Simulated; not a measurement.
We consider rock-salt ScN, described by HSE06 (plane waves, PAW).

Settings: plane-wave cutoff 460 eV, 10×10×10 k mesh, Fermi–Dirac smearing 0.01 eV, scalar-relativistic PAW data made under PBE.

Results at a series of volumes:

```csv
V (Å³/atom),E − E_lowest (meV/atom),P (GPa)
10.744,20.27,12.22
11.027,4.60,5.67
11.246,0.00,1.14
11.592,4.55,-5.19
11.875,17.73,-9.67
```

**Question.** Estimate the bulk modulus and its pressure derivative from these points.

**Answer.** V0 = 11.305 Å³/atom, B0 = 217 GPa, B′ = 4.1 (fit to the energies at full precision).

Measured, for comparison: equilibrium volume per atom 11.40 Å³/atom (room temperature, no zero-point or thermal correction; as tabulated in Ekuma et al. (2012), arXiv:1206.4277). Computed (rounded) less measured: equilibrium volume per atom -0.9 %. A static lattice is as a rule a little smaller and stiffer than an uncorrected measurement, which narrows the difference in the equilibrium volume per atom and would widen misses of the other sign.

It cost about 13 core-minutes (a rough figure) of CPU time.
